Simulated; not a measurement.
# AlH3F (doublet): correlated methods under varied settings at distance Al1–H4 along a hydrogen transfer = 1.586 Å

What do other methods and options give for AlH3F (doublet) at this geometry, and how long do they take?

Computed with an electronic-structure code, Gaussian basis. Level: the settings change from run to run.

17 further runs of the same task are left out: 9 for a known fault of the program, 1 for a mislabelled method, 7 that didn't finish.

## Step 1: What is computed

The geometry derives from fragments relaxed apart (PBE0/def2-TZVP) and kept rigid, so it is no stationary point. A hydrogen atom is moved between rigid fragments.

5 atoms, charge 0, spin multiplicity 2.

Atoms are counted from 1 here; the program's logs count them from 0.

Bond lengths: Al1–H2 1.586 Å, Al1–H3 1.586 Å, Al1–H4 1.586 Å. Angles: H2–Al1–H3 120.0°, H2–Al1–H4 120.0°, H3–Al1–H4 120.0°.

## Step 2: HF/cc-pVDZ

in.yaml reads:

```yaml
crystal:
  periodic: [false, false, false]
  atoms:
    - {symbol: Al, position_ang: [-1.240617, 0.000000, 0.000000]}
    - {symbol: H, position_ang: [-2.033540, 1.373384, 0.000000]}
    - {symbol: H, position_ang: [-2.033540, -1.373384, 0.000000]}
    - {symbol: H, position_ang: [0.345231, 0.000000, 0.000000]}
    - {symbol: F, position_ang: [1.959383, 0.000000, 0.000000]}
basis:
  gaussian: {orbitals: cc-pVDZ}
magnetization: {spin_polarized: true, initial_magnetization: 1}
hamiltonian: {xc: hf}
scf: {lower_state_search: off}
output: {forces: true, orbitals: {seedname: orbitals}}
```

Launch:

```
> dft run in.yaml --threads 1 --pin off --events-out ev --progress --plain --max-ram 2393MiB
```

Standard output:

```text
Functional definition: HF
  name "HF"
  cite "Fock, Z. Phys. 61, 126 (1930) doi:10.1007/BF01340294"
  parent pbe
  exchange = exact_x
  correlation = 0
these checks for a lower state are left out or cut short: stability, starts, cluster_reference, orbital_swaps, neighbouring_geometries, increment
437 factors; integrals over basis functions are off by at most 1.2e-3 eV
mean field evaluation 1: about -9328.1777 eV, gradient 2.4e1 eV
mean field evaluation 2: about -9328.2017 eV, gradient 2.4e1 eV
mean field evaluation 4: about -9332.2299 eV, gradient 6.2e0 eV
mean field evaluation 8: about -9333.3772 eV, gradient 6.2e-1 eV
mean field evaluation 16: about -9333.3833 eV, gradient 7.8e-7 eV
mean field -9333.38327144 eV, -342.9955088312 hartree, gradient 2.2e-6 eV, S^2 0.762202; 0 other end points of the search recorded, 0 dependent functions left out
the calculation of the forces begins
reference -9333.38327144 eV, -342.9955088312 hartree; 13, 12 occupied and 34, 35 virtual orbitals, 437 factors
Total energy: -9333.38327144 eV, -342.9955088312 hartree
Atom 0 at    -1.240617     0.000000     0.000000 Å, force    -0.293948     0.000000    -0.000000 eV/Å
Atom 1 at    -2.033540     1.373384     0.000000 Å, force     0.042598     0.001798    -0.000000 eV/Å
Atom 2 at    -2.033540    -1.373384     0.000000 Å, force     0.042598    -0.001798     0.000000 eV/Å
Atom 3 at     0.345231     0.000000     0.000000 Å, force    -0.638849    -0.000000    -0.000000 eV/Å
Atom 4 at     1.959383     0.000000     0.000000 Å, force     0.847600     0.000000     0.000000 eV/Å
Dipole moment:    -0.122908    -0.000000    -0.000000 e Å
Checks for a lower state left out: stability, starts, cluster_reference, orbital_swaps, neighbouring_geometries, increment
```

It took 0.36 s on 1 thread of Arm Neoverse V1, shared host.

From the report: ⟨S²⟩ of the determinant 0.762 (pure doublet: 0.75).

## Step 3: HF/6-31G

Edit in.yaml of step 2 so:

```diff
@@ -9,6 +9,6 @@
 basis:
-  gaussian: {orbitals: cc-pVDZ}
-magnetization: {spin_polarized: true, initial_magnetization: 1}
+  gaussian: {orbitals: 6-31G}
+magnetization: {spin_polarized: false, initial_magnetization: 1}
 hamiltonian: {xc: hf}
-scf: {lower_state_search: off}
-output: {forces: true, orbitals: {seedname: orbitals}}
+scf: {lower_state_search: full}
+output: {orbitals: {seedname: orbitals}}
```

Launched as before.

Standard output, cut to the lines that bear on the results:

```text
Functional definition: HF
  name "HF"
  cite "Fock, Z. Phys. 61, 126 (1930) doi:10.1007/BF01340294"
  parent pbe
[...]
309 factors; integrals over basis functions are off by at most 3.0e-4 eV
[...]
mean field -9331.73816411 eV, -342.9350522518 hartree, gradient 1.7e-5 eV, S^2 0.750000; 9 other end points of the search recorded, 0 dependent functions left out
reference -9331.73816411 eV, -342.9350522518 hartree; 13, 12 occupied and 15, 16 virtual orbitals, 309 factors
Total energy: -9331.73816411 eV, -342.9350522518 hartree
```

Wall time 0.42 s (1 thread of Arm Neoverse V1, shared host).

## Step 4: CCSD(T) on ROHF/6-31G*

Edit in.yaml of step 3 so:

```diff
@@ -9,6 +9,5 @@
 basis:
-  gaussian: {orbitals: 6-31G}
+  gaussian: {orbitals: "6-31G*"}
 magnetization: {spin_polarized: false, initial_magnetization: 1}
-hamiltonian: {xc: hf}
-scf: {lower_state_search: full}
-output: {orbitals: {seedname: orbitals}}
+correlation: {method: ccsd_t, electrons: outside_noble_gas}
+accuracy: high
```

Same command.

Standard output, cut to the lines that bear on the results:

```text
Functional definition: HF
  name "HF"
  cite "Fock, Z. Phys. 61, 126 (1930) doi:10.1007/BF01340294"
  parent pbe
[...]
726 factors; integrals over basis functions are off by at most 4.9e-9 eV
[...]
mean field -9332.54985626 eV, -342.9648813882 hartree, gradient 2.8e-8 eV, S^2 0.750000; 12 other end points of the search recorded, 0 dependent functions left out
[...]
determinant -9332.54985626 eV, -342.9648813882 hartree, with singles and doubles -9338.64869624 eV, -343.1890096234 hartree
determinant -9331.95288431 eV, -342.9429430737 hartree, with singles and doubles -9337.69610597 eV, -343.1540025765 hartree
determinant -9331.94778948 eV, -342.9427558421 hartree, with singles and doubles -9337.69123424 eV, -343.1538235439 hartree
6 core orbitals not correlated: weight in the atoms' cores, before any rotation towards them, 1.000 or more for the frozen orbitals, at most 0.000 for the correlated occupied ones
reference -9332.54985626 eV, -342.9648813882 hartree; 7, 6 occupied and 27, 28 virtual orbitals, 726 factors
second order -5.10864231 eV of doubles, -0.09029739 eV of singles
cycle   1  -6.09999434 eV  change   -1.2e-3 eV  update   1.9e-3
[...]
cycle  21  -6.10494360 eV  change  -3.5e-10 eV  update  8.2e-10
perturbative correction -0.08740156 eV, -0.0032119481 hartree
Total energy: -9338.74220143 eV, -343.1924458756 hartree
```

Run time: 4.3 s. Hardware: 1 thread of Arm Neoverse V1, shared host.

From the report: correlation -6.1923 eV; T1 0.040; largest double amplitude 0.05.

## Step 5: CCSD(T)/cc-pVDZ

Edit in.yaml of step 4 so:

```diff
@@ -9,5 +9,5 @@
 basis:
-  gaussian: {orbitals: "6-31G*"}
+  gaussian: {orbitals: cc-pVDZ}
 magnetization: {spin_polarized: false, initial_magnetization: 1}
-correlation: {method: ccsd_t, electrons: outside_noble_gas}
-accuracy: high
+hamiltonian: {xc: {name: PBE}}
+correlation: {method: ccsd_t, electrons: valence}
```

The command is unchanged.

Standard output, cut to the lines that bear on the results:

```text
Functional definition: PBE
  name "PBE"
  cite "Perdew, Burke & Ernzerhof, Phys. Rev. Lett. 77, 3865 (1996) doi:10.1103/PhysRevLett.77.3865"
  parent pbe
[...]
437 factors; integrals over basis functions are off by at most 1.2e-3 eV
[...]
mean field -9352.46985114 eV, -343.6969276978 hartree, gradient 7.5e-6 eV, S^2 0.750000; 10 other end points of the search recorded, 0 dependent functions left out
[...]
6 core orbitals not correlated: weight in the atoms' cores, before any rotation towards them, 1.000 or more for the frozen orbitals, at most 0.000 for the correlated occupied ones
reference -9332.02801417 eV, -342.9457040448 hartree; 7, 6 occupied and 34, 35 virtual orbitals, 437 factors
second order -7.34639988 eV of doubles, -0.61661975 eV of singles
cycle   1  -8.07565091 eV  change   -1.6e-1 eV  update   7.2e-2
[...]
cycle  12  -8.47440350 eV  change   -6.6e-6 eV  update   1.2e-5
perturbative correction -0.11462437 eV, -0.0042123680 hartree
WARN: these amplitudes may be one of several solutions (largest doubles amplitude 0.04, level shift 0.35 eV)
Total energy: -9340.61704204 eV, -343.2613449974 hartree
```

Run time: 9 s. Hardware: 1 thread of Arm Neoverse V1, shared host.

From the report: correlation -8.5890 eV; T1 0.043; largest double amplitude 0.04. The orbitals are Kohn-Sham ones, so correlation energy and T1 don't compare with those on Hartree-Fock orbitals. The report flags that the cluster equations may have other roots.

## Step 6: All runs side by side

Where basis and cores are those of an earlier UCCSDT(Q)/cc-pVDZ run (-9340.7364 eV), and the state is the same kind, the miss against it is given. † marks a result that the program doubts.

```
                              level         correlated  functions  energy (eV)  from UCCSDT(Q) (meV)    time
                         HF/cc-pVDZ                            47   -9333.3833                7353.1  0.36 s
                           HF/6-31G                            28   -9331.7382                        0.42 s
             CCSD(T) on ROHF/6-31G*  outside noble gas         40   -9338.7422                         4.3 s
CCSD(T)/cc-pVDZ (on PBE orbitals) †            valence         47   -9340.6170                 119.3     9 s
```

## Step 7: Outcome

| quantity | value |
| --- | --- |
| runs | 4 |
| quickest | HF/cc-pVDZ, 0.36 s |
| slowest | CCSD(T)/cc-pVDZ (on PBE orbitals) †, 9 s |

**Reading.** Total energies in different bases, with other cores or another treatment of relativity can't be set against each other. CCSD(T)/cc-pVDZ (on PBE orbitals) † took 25 times as long as HF/cc-pVDZ; the jobs differ in more than the method. Hartree-Fock, CASSCF and CASCI lack dynamic correlation by design. Cores frozen from Kohn-Sham orbitals shift the total energy.
